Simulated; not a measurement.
Results of BLYP (plane waves, PAW) for chalcopyrite CdSnAs₂.

Numerical settings: plane-wave cutoff 520 eV, 8×8×8 k mesh, Fermi–Dirac smearing 0.01 eV, scalar-relativistic PAW data made under PBE.

Computed at the level's own relaxed cell.

Q: What does this level give for the bulk modulus B0, band gap, smallest direct gap on the k points sampled, lattice constant a and c axis length?

A: 
- bulk modulus B0: 38.8 GPa
- band gap: 0.06 eV
- smallest direct gap on the k points sampled: 0.10 eV
- lattice constant a: 6.341 Å
- c axis length: 12.476 Å

Measured, for comparison: band gap 0.26 eV (temperature not stated, no zero-point or thermal correction, direct or pseudo-direct at Γ; as tabulated in Ghosh et al. (2024), arXiv:2401.16805).

Note: the relaxation could not lower the start's symmetry, so the cell can be a saddle point above a distorted one; the bulk modulus comes from volumes at which shape and atoms were relaxed.

The computed gap is indirect, with the valence band's top off Γ and the conduction band's bottom at Γ, unlike the measured one. This may mean that the s-like and p-like bands are inverted at this level, so the two gaps may not be between the same bands.

Spin–orbit coupling is not included; it can close the smallest gap of 0.06 eV.

The computed numbers hold no vibrational or temperature effects.
